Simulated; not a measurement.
Spinel CdIn2S4, treated with revPBE (plane waves, PAW).

Run with plane-wave cutoff 520 eV, 6×6×6 k mesh, Fermi–Dirac smearing 0.01 eV, scalar-relativistic PAW data made under PBE.

Equation-of-state points:

```json
[
 {"V (Å³/atom)": "23.483", "E − E_lowest (meV/atom)": "7.79"},
 {"V (Å³/atom)": "23.972", "E − E_lowest (meV/atom)": "1.88"},
 {"V (Å³/atom)": "24.461", "E − E_lowest (meV/atom)": "0.00"},
 {"V (Å³/atom)": "24.950", "E − E_lowest (meV/atom)": "1.71"},
 {"V (Å³/atom)": "25.439", "E − E_lowest (meV/atom)": "6.63"}
]
```

### Question
What bulk modulus B0 and pressure derivative B′ does a third-order Birch–Murnaghan fit give?

### Answer
V0 = 24.463 Å³/atom, B0 = 58.7 GPa, B′ = 4.8 (fit to the energies at full precision).

Shape and atoms are relaxed at each volume.

Measured, for comparison: bulk modulus 78 GPa (temperature not stated, no zero-point or thermal correction, high-pressure X-ray diffraction (their note d); as tabulated in Krasnenko and Brik (2014), arXiv:1310.3228); equilibrium volume per atom 22.73 Å³/atom (temperature not stated, no zero-point or thermal correction; as tabulated in Krasnenko and Brik (2014), arXiv:1310.3228). Computed (rounded) less measured: bulk modulus -25 %, equilibrium volume per atom +7.6 %.

Note: the bulk modulus comes from volumes at which shape and atoms were relaxed.

Spin–orbit coupling is not included.

Static lattice: no zero-point or thermal effects.

The result took roughly 15 core-minutes.
